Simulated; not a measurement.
In PBEsol (plane waves, PAW), SnTe in the rock salt structure (Fm-3m) relaxes to a = 6.288 Å. Te has 6 nearest neighbours from 3.14 Å (octahedral); Sn has 6 nearest neighbours from 3.14 Å (octahedral). Against the elements it lies at -0.28 eV/atom, with no fitted shifts.

Electronic character: no gap, with almost no states at the Fermi level (zero-gap or semimetallic). HSE06 on the same cell gives 0.11 eV (a hybrid on a coarse mesh can open a false gap in a semimetal). Gap from PBEsol with spin–orbit coupling: about 0.23 eV on the mesh and path.

An equation-of-state fit gives a bulk modulus of 47.2 GPa. The relaxed-ion elastic constants in GPa are C11 = 136, C12 = 2.6, C44 = 15.7. The elastic constants imply a Debye temperature near 222 K.

Measured, for comparison: gap (eV) 0.30 [bulk gap, ARPES or transport; 0 K or low temperature; 4 K; as given in Yoichi Ando, Journal of the Physical Society of Japan (2013), arXiv:1304.5693] against 0.00 (0.23 with spin–orbit coupling); a (Å) 6.316 [room temperature; as given in Ayanesh Maiti, Ankita Singh, Kartik K. Iyer et al., Applied Physics Letters (2022), arXiv:2109.01420] against 6.288; B₀ (GPa) 37.8 [temperature not stated; as given in Cormac Toher, Corey Oses, Jose J. Plata et al., Physical Review Materials (2017), arXiv:1611.05714] against 47.2. The calculation is for a static lattice.

Symmetry was held in the PBEsol relaxation. As this level gives no gap, shear constants depend on the k-mesh and smearing (Fermi–Dirac, 0.1 eV here). The references are the lowest solids computed at this level, not always the standard phases. Scalar-relativistic: spin–orbit coupling is off unless named, which matters more the heavier the elements.

Potentials: the later of the program's two PAW sets.
